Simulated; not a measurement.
Data sheet: ZnGeP2 (DFT)

ZnGeP2:
```cif
data_Ge2P4Zn2
_chemical_formula_sum 'Zn2 Ge2 P4'
_space_group_name_H-M_alt 'P 1'
_space_group_IT_number 1
_cell_length_a 6.60442
_cell_length_b 6.60442
_cell_length_c 6.60442
_cell_angle_alpha 131.291
_cell_angle_beta 131.291
_cell_angle_gamma 71.351
loop_
_space_group_symop_operation_xyz
  'x, y, z'
loop_
_atom_site_label
_atom_site_type_symbol
_atom_site_fract_x
_atom_site_fract_y
_atom_site_fract_z
_atom_site_occupancy
Zn1 Zn 0.75000 0.25000 0.50000 1
Zn2 Zn 0.00000 0.00000 0.00000 1
Ge1 Ge 0.25000 0.75000 0.50000 1
Ge2 Ge 0.50000 0.50000 0.00000 1
P1 P 0.12926 0.62500 0.00426 1
P2 P 0.37500 0.37926 0.50426 1
P3 P 0.62074 0.12500 0.99574 1
P4 P 0.87500 0.87074 0.49574 1
```

Space group I-42d (No. 122), chalcopyrite; conventional cell a = 5.447 Å, b = 5.447 Å, c = 10.730 Å, α = 90.00°, β = 90.00°, γ = 90.00°.

Method: DFT-r²SCAN with PAW potentials. Structure relaxed to zero pressure with the same functional. Other levels are named where they apply.

Cell and energy:

```json
{
  "volume_per_atom": "19.90 Å³",
  "density": "4.17 g/cm³",
  "Formation energy from the elements (no fitted shifts)": "-0.29 eV/atom"
}
```

Electronic structure:

```json
{
  "band_gap": "1.43 eV (indirect)",
  "valence_band_maximum": "at Γ",
  "conduction_band_minimum": "on the M–S line, 36 % of the way from M (4 equivalent valleys)",
  "smallest_direct_gap_on_the_standard_path": "1.63 eV"
}
```

Measured values beside these (the calculation is for a static lattice, so differences also hold thermal and zero-point effects unless the basis says static lattice):

| quantity | measured | r²SCAN | basis and source |
|---|---|---|---|
| gap (eV) | 2.05 | 1.43 (no spin–orbit coupling) | pseudodirect; temperature not stated; sources disagree; as given in Sergey N. Rashkeev, Sukit Limpijumnong, Walter R. L. Lambrecht, Physical review. B, Condensed matter (1999), arXiv:cond-mat/9809378 |
| a (Å) | 5.463 | 5.447 | temperature not stated; as given in Sergey N. Rashkeev, Sukit Limpijumnong, Walter R. L. Lambrecht, Physical review. B, Condensed matter (1999), arXiv:cond-mat/9809378 |
| c (Å) | 10.740 | 10.730 | temperature not stated; as given in Sergey N. Rashkeev, Sukit Limpijumnong, Walter R. L. Lambrecht, Physical review. B, Condensed matter (1999), arXiv:cond-mat/9809378 |

The r²SCAN relaxation kept the symmetry of its start. The references are the lowest solids computed at this level, not always the standard phases. Scalar-relativistic: spin–orbit coupling is off unless named, which matters more the heavier the elements.

Potentials: the earlier of the program's two PAW sets. The files were generated under PBE; for other functionals the program regenerates the frozen cores, and for LDA and PBEsol the local potential too.
